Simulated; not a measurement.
# NO3 (charge -1): geometry optimisation

What geometry does NO3 (charge -1) take? The task is a geometry optimisation, for NO3 (charge -1). SMILES: [O-][N+](=O)[O-].

Program: an electronic-structure code through its Python package. Level of theory: Hartree-Fock/cc-pVDZ. These are calculated values, not measurements.

## Step 1: The structure

Bond lengths: O1–N2 1.242 Å, N2–O3 1.242 Å, N2–O4 1.242 Å. Angles: O1–N2–O3 120.0°, O1–N2–O4 120.0°, O3–N2–O4 120.0°.

no3.xyz, read by the script:

```xyz
4

O     1.10240   -0.56980   -0.05630
N    -0.00000   -0.00000   -0.00000
O    -0.05840    1.24080    0.00260
O    -1.04400   -0.67100    0.05370
```

## Step 2: Script

opt.py

```python
# -*- coding: utf-8 -*-
'''Relax the NO3(-) molecule.'''

import itertools

import dft
from ase.data import atomic_numbers, covalent_radii
import numpy as np

SETTINGS = {
    'basis_set': 'cc-pVDZ',
    'xc': 'HF',
    'net_charge': -1,
}

molecule = dft.Crystal.molecule_from_extxyz('no3.xyz')

base = (
    molecule.calculation()
    .basis(gaussian=SETTINGS['basis_set'])
    .functional(SETTINGS['xc'])
    .charge(SETTINGS['net_charge'])
)
symbols = [site.symbol for site in molecule.cartesian_sites]
start = np.array([site.position_ang for site in molecule.cartesian_sites], dtype=float)
def progress(event):
    if event['event'] == 'relax_step':
        row = event['data']
        print(f'step {row["step"]:3d}  E = {row["lagrangian_ev"]:.6f} eV  largest force component {row["allowed_force_max_ev_ang"]:.4f} eV/A')


data = base.relax(force_tolerance=0.02).session().plan().execute(on_event=progress).report
end = np.array(data['positions_ang'])

for key in ('converged', 'free_energy_ev', 'reference_energy_ev', 'n_frozen', 'n_occupied', 'n_virtual'):
    print(f'{key:22s} {data[key]}')

# pairs closer than 1.2 times the sum of covalent radii, before or after
radius = [covalent_radii[atomic_numbers[s]] for s in symbols]
span = lambda where, i, j: np.linalg.norm(where[i] - where[j])
bonded = [(i, j) for i, j in itertools.combinations(range(len(symbols)), 2) if min(span(start, i, j), span(end, i, j)) < 1.2 * (radius[i] + radius[j])]
print('pair        before    after (A)')
for i, j in bonded:
    print(f'{symbols[i]}{i}-{symbols[j]}{j}'.ljust(10), f'{span(start, i, j):8.4f} {span(end, i, j):8.4f}')
```

## Step 3: The input behind the calls

The package turns the script's settings into the engine's input:

```yaml
crystal:
  periodic: [false, false, false]
  atoms:
    - { symbol: O, position_ang: [1.1024, -0.5698, -0.0563] }
    - { symbol: "N", position_ang: [-0.0, -0.0, -0.0] }
    - { symbol: O, position_ang: [-0.0584, 1.2408, 0.0026] }
    - { symbol: O, position_ang: [-1.044, -0.671, 0.0537] }
basis:
  gaussian:
    orbitals: cc-pVDZ
hamiltonian:
  xc: hf
total_charge: -1.0
relax:
  f_tol: 0.02
```

## Step 4: The run

On the command line:

```sh
> python opt.py
```

**Question.** What results will this script give? Wanted: total energy; moves of the relaxation; energy gained; last largest force component.

**Answer**, as computed:

| quantity | value |
| --- | --- |
| total energy | -7590.2127 eV |
| moves of the relaxation | 3 |
| energy gained | 0.056 eV |
| last largest force component | 0.0023 eV/Å |

**Reading.** After 3 moves the largest shift is 0.021 Å. Notes:
- The end point is the stationary point reached from this start; no frequency run checks that it is a minimum, and the basis set is modest.
- Anions want diffuse functions, which this basis lacks.

**Sources of the measured values.**

Infrared spectroscopy of nitrate enclosed in a cationic sodium tert-butoxide cage, [Na₁₃(OtBu)₁₂]⁺, gives the antisymmetric stretch at 1401 cm⁻¹ and the out-of-plane bend at 834 cm⁻¹ [2]. With ¹⁵N these bands move down to 1369 and 815 cm⁻¹, which confirms their origin [2]. The shifts of 32 and 19 cm⁻¹ test the calculated motion of nitrogen in each mode.

Infrared spectra of UV-photolysed ices, NH₃/O₂ and a water-poor H₂O/CO₂/NH₃/O₂ mixture, show two strong nitrate bands at 1385 and 1335 cm⁻¹ once heating to 160 K has driven off the ammonia; they almost vanish in water-dominated ices [1]. In the free, trigonal planar ion the antisymmetric stretch is doubly degenerate, so the pair probably reflects a degeneracy lifted by the surroundings. A calculation on the isolated ion gives one frequency here, not two.

Raman spectroscopy of the caged ion places the symmetric stretch at 1076 cm⁻¹, unchanged by ¹⁵N [2], as expected for a mode in which nitrogen stays at rest.

All these are observed fundamentals of an ion in contact with its neighbours. Anharmonicity puts the harmonic frequencies of the stretches higher, by roughly 1 to 3%.

Sources

[1] "Origin of the 6.85 micron band near young stellar objects: The ammonium ion (NH4+) revisited" (2002, arXiv:astro-ph/0212230)
[2] "Endohedral Mixed Aggregates: Sodium Alkoxide Cages with Organic or Inorganic Central Anions and Variable Hull" (2021, doi:10.1002/chem.202100912)

Run times: of two timed runs behind this (inputs of 4 atoms), the shorter took 2.4 s of wall time and the longer 3 s, on one thread of Arm Neoverse V1. The hosts were shared with other jobs. The program was a development build.
